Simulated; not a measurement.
# AlPN (quartet): correlated methods under varied settings at a displaced geometry (v2), part 3 of 3

Gaussian basis; the settings change from run to run. Earlier steps stand in the parts before.

**5. CCSDTQ on ROHF/STO-3G**

File in.yaml:

```yaml
crystal:
  periodic: [false, false, false]
  atoms:
    - {symbol: Al, position_ang: [0.088143, 0.254525, 1.248670]}
    - {symbol: P, position_ang: [-0.076732, 0.246608, -1.099469]}
    - {symbol: N, position_ang: [-0.000111, -1.035637, 0.025963]}
basis:
  gaussian: {orbitals: STO-3G}
magnetization: {spin_polarized: false, initial_magnetization: 3}
correlation: {method: ccsdtq, electrons: outside_noble_gas}
```

Launch:

```sh
$ dft run in.yaml --threads 1 --pin off --events-out ev --progress --plain --max-ram 2393MiB
```

Output (excerpt; [...] marks lines left out):

```text
Functional definition: HF
  name "HF"
  cite "Fock, Z. Phys. 61, 126 (1930) doi:10.1007/BF01340294"
  parent pbe
[...]
412 factors; integrals over basis functions are off by at most 2.8e-8 eV
[...]
mean field -17130.49611118 eV, -629.5341206185 hartree, gradient 2.8e-6 eV, S^2 3.750000; 12 other end points of the search recorded, 0 dependent functions left out
[...]
11 core orbitals not correlated: weight in the atoms' cores, before any rotation towards them, 1.000 or more for the frozen orbitals, at most 0.000 for the correlated occupied ones
reference -17130.49611118 eV, -629.5341206185 hartree; 8, 5 occupied and 4, 7 virtual orbitals, 412 factors
second order -2.63522939 eV of doubles, -0.19205383 eV of singles
cycle   1  -3.08462265 eV  change   -2.5e-1 eV  update   1.3e-1
[...]
cycle  25  -3.90319849 eV  change    1.4e-7 eV  update   1.0e-6
Total energy: -17134.39930967 eV, -629.6775605173 hartree
```

Run time: 49 s. Hardware: 1 thread of Arm Neoverse V1, shared host; peak memory 0.5 GiB.

From the report: correlation -3.9032 eV; T1 0.070; largest double amplitude 0.10.

**6. All runs side by side**

```
                                                                                           level         correlated  functions  energy (eV)   time
                                                                           BCCD(T) on ROHF/6-31G                all         35  -17336.6700   19 s
                                                 BCCD(T) on ROHF/cc-pVDZ (beside a point charge)            valence         50  -17343.6014  6.5 s
MRCISD+Q(relaxed)(7,7)/STO-3G (lowest root of an average, beside a point charge, relativity set)  outside noble gas         23  -17161.1812   10 s
                                                                           CCSDTQ on ROHF/STO-3G  outside noble gas         23  -17134.3993   49 s
```

**7. What came out**

What follows sums up all 3 parts.

| quantity | value |
| --- | --- |
| runs | 4 |
| quickest | BCCD(T) on ROHF/cc-pVDZ (beside a point charge), 6.5 s |
| slowest | CCSDTQ on ROHF/STO-3G, 49 s |

**Reading.** Total energies in different bases, with other cores or another treatment of relativity can't be set against each other. CCSDTQ on ROHF/STO-3G took 7 times as long as BCCD(T) on ROHF/cc-pVDZ (beside a point charge); the jobs differ in more than the method.
